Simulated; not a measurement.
ZrSe$_{2}$:
```
CELL_PARAMETERS angstrom
      3.73585     0.00000     0.00000
     -1.86793     3.23534     0.00000
      0.00000     0.00000     6.03505
ATOMIC_POSITIONS crystal
  Zr 0.00000 0.00000 0.00000
  Se 0.33333 0.66667 0.26482
  Se 0.66667 0.33333 0.73518
```

Relaxed with PBE+D3(BJ). DFT-PBE+D3(BJ) with PAW potentials gives no gap.

Q: What gap does HSE06 give on the same cell (PAW)?

A: 0.62 eV. The hybrid was solved on a coarser mesh and at special points; its gap is the smallest among all of these. On such a mesh it can open a false gap in a semimetal.

```csv
k,v1 PBE+D3(BJ),c1 PBE+D3(BJ),v1 HSE06,c1 HSE06
Γ,0.00,0.95,(withheld),(withheld)
A,-0.37,0.91,(withheld),(withheld)
K,-1.90,1.73,(withheld),(withheld)
H,-2.22,1.79,(withheld),(withheld)
M,-1.55,0.26,-1.76,0.86
L,-1.05,0.02,-1.21,0.62
```

Q: Top valence (v1) and lowest conduction level (c1) in eV from each method's valence maximum (which need not be a listed point): supply the withheld HSE06 values.

A: 
- K, v1 HSE06: -2.20
- K, c1 HSE06: 2.53
- Γ, v1 HSE06: 0.00
- Γ, c1 HSE06: 1.66
- H, v1 HSE06: -2.47
- H, c1 HSE06: 2.62
- A, v1 HSE06: -0.41
- A, c1 HSE06: 1.61

Cost on shared cores: the PBE+D3(BJ) run (SCF on a 13×13×7 mesh, then bands and DOS) roughly 50 core-seconds, the HSE06 run (SCF on 6×6×4, then a few points) around 2.3 core-minutes (rough); the tasks are unlike.

Space group P-3m1 (CdI2 type). Symmetry was held in the PBE+D3(BJ) relaxation; of distortions, only those at the zone centre were tested. No spin polarisation was allowed. The measured gap is 1.18 eV (fundamental, indirect; temperature not stated; sources disagree; as given in Miłosz Rybak, Tomasz Woźniak, Magdalena Birowska et al., Nanomaterials (2022), arXiv:2210.12074), which this level misses. Scalar-relativistic: spin–orbit coupling is off unless named, which matters more the heavier the elements.

Potentials: the later of the program's two PAW sets.
